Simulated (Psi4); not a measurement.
**B3LYP/aug-cc-pVTZ run of H2O (SMILES O)**

Aim: the vertical singlet–triplet gap of H2O at B3LYP/aug-cc-pVTZ, from 2 runs. The job is set up through a Python script.

The calculation is run with Psi4 1.11.

1 further run of the same task is left out (it didn't finish).

**Experimental background.**

NIST CCCBDB quotes, for the gas: dipole moment 1.85 D.

The results are compared with them further down.

## (1) Starting point

The species is H2O (3 atoms), meant as a singlet with charge 0. SMILES: `O`. The shape is that of a PBE0-D4/def2-TZVP optimisation.

Bond lengths: O1–H2 0.960 Å, O1–H3 0.960 Å. Angles: H2–O1–H3 105.1°.

## (2) Energy and forces at B3LYP/aug-cc-pVTZ

calc.py

```python
import psi4

psi4.set_memory('1600 MB')
psi4.set_num_threads(1)
psi4.set_output_file('run.log', False)

geom = psi4.geometry("""
O     -0.302700     0.200200    -0.140600
H      0.466500     0.548400     0.315300
H     -0.163800    -0.748600    -0.174700
units angstrom
symmetry c1
""")

psi4.set_options({
    'basis': 'aug-cc-pVTZ',
    'reference': 'rks',
    'puream': True,
    'e_convergence': 1e-09,
    'd_convergence': 1e-08,
    'scf_type': 'pk',
    'dft_radial_points': 99,
    'dft_spherical_points': 590,
})

e, wfn = psi4.gradient("b3lyp", return_wfn=True)
print('gradient / Eh bohr^-1')
print(e.np.round(6))
print(f'energy = {wfn.energy():.10f} Eh')
for k, v in sorted(psi4.core.scalar_variables().items()):
    print(f'{k:45s} {v:18.10f}')
```

Launch:

```console
$ python calc.py
```

run.log:

```text
[...]
  Running in c1 symmetry.
[...]
  Nuclear repulsion =    9.171300754468179
[...]
  Multiplicity = 1
[...]
  Nalpha       = 5
  Nbeta        = 5
[...]
    Number of basis functions: 92
[...]
   @RKS iter   1:   -76.27581050594571   -1.96770e-01   8.12485e-03 DIIS/ADIIS
[...]
   @RKS iter   8:   -76.46618807101227   -3.65219e-11   9.51888e-09 DIIS
[...]
    Orbital Energies [Eh]
    ---------------------
    Doubly Occupied:
       1A    -19.140111     2A     -1.022123     3A     -0.541518
       4A     -0.399239     5A     -0.324323
[...]
  @RKS Final Energy:   -76.46618807101227
   => Energetics <=
    Nuclear Repulsion Energy =              9.1713007544681791
    One-Electron Energy =                -123.0021659569319752
    Two-Electron Energy =                  44.9105400408525455
    DFT Exchange-Correlation Energy =      -7.5458629094010066
    Empirical Dispersion Energy =           0.0000000000000000
    VV10 Nonlocal Energy =                  0.0000000000000000
    Total Energy =                        -76.4661880710122688
[...]
 Multipole Moments:
 ------------------------------------------------------------------------------------
     Multipole            Electronic (a.u.)      Nuclear  (a.u.)        Total (a.u.)
 ------------------------------------------------------------------------------------
 L = 1.  Multiply by 2.5417464519 to convert [e a0] to [Debye]
 Dipole X            :         -0.2099359            0.8318109            0.6218750
 Dipole Y            :          0.1267950           -0.5024246           -0.3756296
 Dipole Z            :         -0.0000000            0.0000000           -0.0000000
 Magnitude           :                                                    0.7265165
[...]
  -Total Gradient:
     Atom            X                  Y                   Z
    ------   -----------------  -----------------  -----------------
       1        0.002137712648    -0.001330766343    -0.000000000000
       2       -0.002077562625    -0.001029047733     0.000000000000
       3       -0.000060603465     0.002360087131    -0.000000000000
[...]
```

The script printed:

```text
gradient / Eh bohr^-1
[[ 2.138e-03 -1.331e-03 -0.000e+00]
 [-2.078e-03 -1.029e-03  0.000e+00]
 [-6.100e-05  2.360e-03 -0.000e+00]]
energy = -76.4661880710 Eh
CURRENT ENERGY                                    -76.4661880710
CURRENT REFERENCE ENERGY                          -76.4661880710
DD SOLVATION ENERGY                                 0.0000000000
DFT FUNCTIONAL TOTAL ENERGY                       -76.4661880710
DFT TOTAL ENERGY                                  -76.4661880710
DFT VV10 ENERGY                                     0.0000000000
DFT XC ENERGY                                      -7.5458629094
GRID ELECTRONS ALPHA                                5.0000000105
GRID ELECTRONS BETA                                 5.0000000105
GRID ELECTRONS TOTAL                               10.0000000211
NUCLEAR REPULSION ENERGY                            9.1713007545
ONE-ELECTRON ENERGY                              -123.0021659569
PCM POLARIZATION ENERGY                             0.0000000000
PE ENERGY                                           0.0000000000
SCF ITERATION ENERGY                              -76.4661880710
SCF ITERATIONS                                      8.0000000000
SCF TOTAL ENERGY                                  -76.4661880710
TWO-ELECTRON ENERGY                                44.9105400409
XC GRID RADIAL POINTS                              99.0000000000
XC GRID SPHERICAL POINTS                          590.0000000000
XC GRID TOTAL POINTS                           171379.0000000000
```

Run time: 7.8 s. Hardware: 1 thread of Intel Xeon 6975P-C (Granite Rapids), shared host; peak memory 0.82 GiB.

## (3) The triplet, same level

calc.py

```python
import psi4

psi4.set_memory('1600 MB')
psi4.set_num_threads(1)
psi4.core.set_output_file('psi4.out', False)

mol = psi4.geometry("""
0 3
O     -0.57202010     0.37832317    -0.26569549
H      0.88155724     1.03632581     0.59583065
H     -0.30953714    -1.41464898    -0.33013515
units bohr
symmetry c1
""")

psi4.set_options({
    'reference': 'uks',
    'puream': True,
    'e_convergence': 1e-09,
    'd_convergence': 1e-08,
    'scf_type': 'pk',
    'dft_radial_points': 99,
    'dft_spherical_points': 590,
    'maxiter': 100,
})

energy_value, wavefunction = psi4.gradient('b3lyp/aug-cc-pVTZ', return_wfn=True)
psi4.oeprop(wavefunction, 'MAYER_INDICES', 'MULLIKEN_CHARGES', 'LOWDIN_CHARGES', title='B3LYP')
print('gradient / Eh bohr^-1')
print(energy_value.np.round(6))
print(f'energy = {wavefunction.energy():.10f} Eh')
```

Launch:

```console
$ python calc.py
```

psi4.out:

```text
[...]
  Running in c1 symmetry.
[...]
  Nuclear repulsion =    9.171300737834468
[...]
  Multiplicity = 3
[...]
  Nalpha       = 6
  Nbeta        = 4
[...]
    Number of basis functions: 92
[...]
   @UKS iter   1:   -76.18408375911928   -1.05044e-01   2.92290e-03 DIIS/ADIIS
[...]
   @UKS iter   9:   -76.20652275842282   -1.60583e-12   2.03991e-09 DIIS
[...]
   @S^2 Observed:                2.001955981E+00
[...]
  @UKS Final Energy:   -76.20652275842282
   => Energetics <=
    Nuclear Repulsion Energy =              9.1713007378344678
    One-Electron Energy =                -120.9385658413252713
    Two-Electron Energy =                  42.9792166135581937
    DFT Exchange-Correlation Energy =      -7.4184742684902174
    Empirical Dispersion Energy =           0.0000000000000000
    VV10 Nonlocal Energy =                  0.0000000000000000
    Total Energy =                        -76.2065227584228211
[...]
 Multipole Moments:
 ------------------------------------------------------------------------------------
     Multipole            Electronic (a.u.)      Nuclear  (a.u.)        Total (a.u.)
 ------------------------------------------------------------------------------------
 L = 1.  Multiply by 2.5417464519 to convert [e a0] to [Debye]
 Dipole X            :         -1.2084991            0.8318109           -0.3766882
 Dipole Y            :          0.7298064           -0.5024246            0.2273818
 Dipole Z            :          0.0000000           -0.0000000            0.0000000
 Magnitude           :                                                    0.4399960
[...]
  -Total Gradient:
     Atom            X                  Y                   Z
    ------   -----------------  -----------------  -----------------
       1        0.084831557707    -0.051264115134     0.000000000000
       2       -0.078959703303    -0.034878813827     0.000000000000
       3       -0.005872411872     0.086143264829    -0.000000000000
[...]
  Mulliken Charges: (a.u.)
   Center  Symbol    Alpha    Beta     Spin     Total
       1     O     4.61580  3.33868  1.27712  0.04551
       2     H     0.69214  0.33064  0.36149 -0.02278
       3     H     0.69206  0.33068  0.36138 -0.02274
   Total alpha =  6.00000, Total beta =  4.00000, Total charge = -0.00000
  Lowdin Charges: (a.u.)
   Center  Symbol    Alpha    Beta     Spin     Total
       1     O     3.84465  2.83657  1.00808  1.31878
       2     H     1.07767  0.58170  0.49597 -0.65937
       3     H     1.07768  0.58173  0.49594 -0.65941
[...]
```

The script printed:

```text
gradient / Eh bohr^-1
[[ 0.084832 -0.051264  0.      ]
 [-0.07896  -0.034879  0.      ]
 [-0.005872  0.086143 -0.      ]]
energy = -76.2065227584 Eh
```

Run time: 11 s. Hardware: 1 thread of Intel Xeon 6975P-C (Granite Rapids), shared host; peak memory 0.82 GiB.

## (4) Results

At B3LYP/aug-cc-pVTZ:

| quantity | value |
| --- | --- |
| singlet: total energy | -76.46619 Eh |
| singlet: dipole moment | 1.85 D |
| singlet: HOMO energy | -8.83 eV |
| singlet: LUMO energy | -0.68 eV |
| singlet: HOMO–LUMO gap | 8.15 eV |
| singlet: largest force on an atom | 0.129 eV/Å |
| triplet: total energy | -76.20652 Eh |
| triplet: dipole moment | 1.12 D |
| triplet: HOMO energy (highest over α and β) | -3.53 eV |
| triplet: ⟨S²⟩ | 2.002 |
| triplet: largest force on an atom | 5.097 eV/Å |
| vertical energy of the triplet above the singlet | 7.066 eV |

In words: At this shape the triplet lies 7.07 eV (163 kcal/mol) above the singlet. At B3LYP/aug-cc-pVTZ: Experiment gives 1.85 D for the dipole moment (NIST CCCBDB), so the computed value is within 0.01 D.
